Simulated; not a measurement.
Tl (hcp (Mg type), space group No. 194) at seven volumes, the unnamed program at the PBE level (PAW), shape and atoms relaxed at each. One row is withheld.

```
V (Å³/atom)  P (GPa)
-----------  -------
28.654          3.05
29.599          1.79
30.543             ?
31.488         -0.03
32.433         -0.81
33.377         -1.34
34.322         -1.82
```

Problem. Fit the shown pressures and predict the withheld one.

Solution. P = (3/2)B₀(x^(7/2) − x^(5/2))[1 + (3/4)(B′ − 4)(x − 1)] with x = (V₀/V)^(2/3). Least squares on the six rows gives V₀ = 31.404 Å³/atom, B₀ = 26.0 GPa, B′ = 5.34. At V = 30.543, x = 1.0187 and P = 0.78 GPa. The run itself gave 0.75 GPa.

Space group P6_3/mmc (hcp (Mg type)). The cell was relaxed with PBE under the symmetry of its start. The volume lies 12 % above the measured one (static lattice; 0 K; as given in K. Lejaeghere, V. Van Speybroeck, G. Van Oost et al., Critical reviews in solid state and materials sciences (2013), arXiv:1204.2733). Scalar-relativistic: spin–orbit coupling is off unless named, which matters more the heavier the elements.

Potentials: the later of the program's two PAW sets.
